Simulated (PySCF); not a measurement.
These are PBE-D3(BJ)/def2-TZVP // r2SCAN-D4/def2-SVP (PySCF 2.14.0) values and carry that method's errors.

```python
import json, numpy as np
from pyscf import gto, dft
from fastk import lowrank_exchange
atoms = """
S      0.676695    -0.000003    -0.000002
H     -0.676695     0.000003     0.000002
"""
def scf(charge, spin, dm0=None):
    mol = gto.M(atom=atoms, basis='def2-tzvp', ecp={}, charge=charge, spin=spin, verbose=4, max_memory=5040)
    mf = dft.KS(mol, xc='pbe').density_fit(auxbasis="def2-universal-jkfit")
    mf.disp = 'd3bj'
    mf.grids.level = 3
    mf.conv_tol = 1e-8
    mf.max_cycle = 60
    mf.kernel(dm0)
    if not mf.converged:
        mf = mf.newton().run(mf.mo_coeff, mf.mo_occ).undo_soscf()
    return mf
mf = scf(0, 1)
lowrank_exchange(mf)  # same exchange matrices as the stock routine, built faster for response steps
mo, _, stable, _ = mf.stability(return_status=True)
if not stable:
    mf.kernel(mf.make_rdm1(mo, mf.mo_occ))
e, occ = np.ravel(mf.mo_energy), np.ravel(mf.mo_occ)
ev = 27.211386245988
occupied, empty = np.sort(e[occ > 0]) * ev, np.sort(e[occ == 0]) * ev
print("highest occupied levels (eV):", np.round(occupied[-6:], 3))
print("lowest empty levels (eV):", np.round(empty[:6], 3))
res = dict(converged=bool(mf.converged), energy=mf.e_tot, dispersion=float(mf.get_dispersion()) if mf.do_disp() else 0.0, nlc=bool(mf.do_nlc()), nao=mf.mol.nao, cycles=mf.cycles,
           occupied=occupied[-8:].tolist(), empty=empty[:8].tolist(), dipole=mf.dip_moment().tolist(), s2=float(mf.spin_square()[0]),
           mulliken=mf.mulliken_pop(verbose=3)[1].tolist(), meta_lowdin=mf.mulliken_meta(verbose=3)[1].tolist())
res["spin_pop"] = mf.mulliken_spin_pop(verbose=3)[1].tolist()
json.dump(res, open("result.json", "w"))
```

Output (fastk is a local helper that only speeds up exchange builds; the second block of atomic charges is the meta-Löwdin one):

```
nuclear repulsion = 6.25602034491153
number of shells = 17
number of NR pGTOs = 71
number of NR cGTOs = 43
basis = def2-tzvp
ecp = {}

******** <class 'pyscf.df.df_jk.DFUKS'> ********
method = DFUKS
initial guess = minao
damping factor = 0
level_shift factor = 0
DIIS = <class 'pyscf.scf.diis.CDIIS'>
diis_start_cycle = 1
diis_space = 8
diis_damp = 0
SCF conv_tol = 1e-08
SCF conv_tol_grad = None
SCF max_cycles = 60
direct_scf = False
number electrons alpha = 9  beta = 8
XC library pyscf.dft.libxc version 7.1.2
    S. Lehtola, C. Steigemann, M. J. T. Oliveira, and M. A. L. Marques,  SoftwareX 7, 1–5 (2018)
XC functionals = pbe
    J. P. Perdew, K. Burke, and M. Ernzerhof,  Phys. Rev. Lett. 77, 3865 (1996)
    J. P. Perdew, K. Burke, and M. Ernzerhof,  Phys. Rev. Lett. 78, 1396 (1997)
    J. P. Perdew, K. Burke, and M. Ernzerhof,  Phys. Rev. Lett. 77, 3865 (1996)
    J. P. Perdew, K. Burke, and M. Ernzerhof,  Phys. Rev. Lett. 78, 1396 (1997)
radial grids:
    Treutler-Ahlrichs [JCP 102, 346 (1995); DOI:10.1063/1.469408] (M4) radial grids

becke partition: Becke, JCP 88, 2547 (1988); DOI:10.1063/1.454033
grids dens level: 3
symmetrized grids: False
small_rho_cutoff = 0
tot grids = 28688
Calc dispersion correction with DFTD3.
Parameters: xc=pbe, version=d3bj, atm=False
init E= -398.514245716382
  alpha nocc = 9  HOMO = -0.268846267688058  LUMO = -0.0203916840125871

WARN: beta  nocc = 8  HOMO -0.268846267688081 >= LUMO -0.26884626768806

WARN: HOMO -0.268846267688058 >= LUMO -0.26884626768806

cycle= 1 E= -398.571824940984  delta_E= -0.0576  |g|= 0.0971  |ddm|= 0.713
  alpha nocc = 9  HOMO = -0.21840770142035  LUMO = 0.000366662181662036
  beta  nocc = 8  HOMO = -0.203669969681219  LUMO = -0.198290372541197
  HOMO = -0.203669969681  LUMO = -0.198290372541  gap/eV = 0.14639
cycle= 2 E= -398.574267107103  delta_E= -0.00244  |g|= 0.072  |ddm|= 0.191
  alpha nocc = 9  HOMO = -0.241879880085676  LUMO = -0.00574430681892935
  beta  nocc = 8  HOMO = -0.228124889999314  LUMO = -0.216617345478009
  HOMO = -0.228124889999  LUMO = -0.216617345478  gap/eV = 0.31314
cycle= 3 E= -398.577429002144  delta_E= -0.00316  |g|= 0.03  |ddm|= 0.116
  alpha nocc = 9  HOMO = -0.239024688932734  LUMO = -0.00599637612760162
  beta  nocc = 8  HOMO = -0.225795632213156  LUMO = -0.211258644978198
  HOMO = -0.225795632213  LUMO = -0.211258644978  gap/eV = 0.39557
cycle= 4 E= -398.577852230567  delta_E= -0.000423  |g|= 0.00387  |ddm|= 0.026
  alpha nocc = 9  HOMO = -0.237621725964633  LUMO = -0.00519276296256876
  beta  nocc = 8  HOMO = -0.224609118111731  LUMO = -0.209234472409102
  HOMO = -0.224609118112  LUMO = -0.209234472409  gap/eV = 0.41837
cycle= 5 E= -398.577858534547  delta_E= -6.3e-06  |g|= 0.00251  |ddm|= 0.00575
  alpha nocc = 9  HOMO = -0.237851832108074  LUMO = -0.00549962629276379
  beta  nocc = 8  HOMO = -0.224877672169908  LUMO = -0.209299719666508
  HOMO = -0.22487767217  LUMO = -0.209299719667  gap/eV = 0.42390
cycle= 6 E= -398.577862412492  delta_E= -3.88e-06  |g|= 0.000161  |ddm|= 0.00218
  alpha nocc = 9  HOMO = -0.23784101649418  LUMO = -0.00548622764051743
  beta  nocc = 8  HOMO = -0.224863820620788  LUMO = -0.209302763102005
  HOMO = -0.224863820621  LUMO = -0.209302763102  gap/eV = 0.42344
cycle= 7 E= -398.577862433521  delta_E= -2.1e-08  |g|= 1.83e-05  |ddm|= 0.000181
  alpha nocc = 9  HOMO = -0.237844547837849  LUMO = -0.00548952885472076
  beta  nocc = 8  HOMO = -0.224865375798034  LUMO = -0.209302497715802
  HOMO = -0.224865375798  LUMO = -0.209302497716  gap/eV = 0.42349
cycle= 8 E= -398.577862433939  delta_E= -4.18e-10  |g|= 2.92e-06  |ddm|= 2.92e-05
  alpha nocc = 9  HOMO = -0.237844091032912  LUMO = -0.00548827346938907
  beta  nocc = 8  HOMO = -0.224864495005374  LUMO = -0.209301820961277
  HOMO = -0.224864495005  LUMO = -0.209301820961  gap/eV = 0.42348
Extra cycle  E= -398.577862433944  delta_E= -4.95e-12  |g|= 1.8e-06  |ddm|= 5.39e-06
converged SCF energy = -398.577862433944  <S^2> = 0.75392828  2S+1 = 2.0039244
uhf_internal: lowest eigs of H = [7.21807861e-07 2.73961083e-01 3.74706950e-01]
<class 'pyscf.df.df_jk.DFUKS'> wavefunction is stable in the internal stability analysis
highest occupied levels (eV): [-17.317 -10.111  -9.775  -7.765  -6.472  -6.119]
lowest empty levels (eV): [-5.695 -0.431 -0.149  3.85   4.166  6.361]
Calc dispersion correction with DFTD3.
Parameters: xc=pbe, version=d3bj, atm=False
Dipole moment(X, Y, Z, Debye): -0.86932,  0.00000,  0.00000
 ** Mulliken atomic charges   ( Nelec_alpha | Nelec_beta ) **
charge of  0S =     -0.16669  (     8.59647      7.57023 )
charge of  1H =      0.16669  (     0.40353      0.42977 )
 ** Mulliken pop alpha/beta on meta-lowdin orthogonal AOs **
 ** Mulliken atomic charges   ( Nelec_alpha | Nelec_beta ) **
charge of  0S =     -0.11611  (     8.56795      7.54816 )
charge of  1H =      0.11611  (     0.43205      0.45184 )
 ** Mulliken Spin Density (per atom)  **
spin density of  0 S =      1.02624
spin density of  1 H =     -0.02624
```

Cost: about 7 core-seconds (a rough figure).
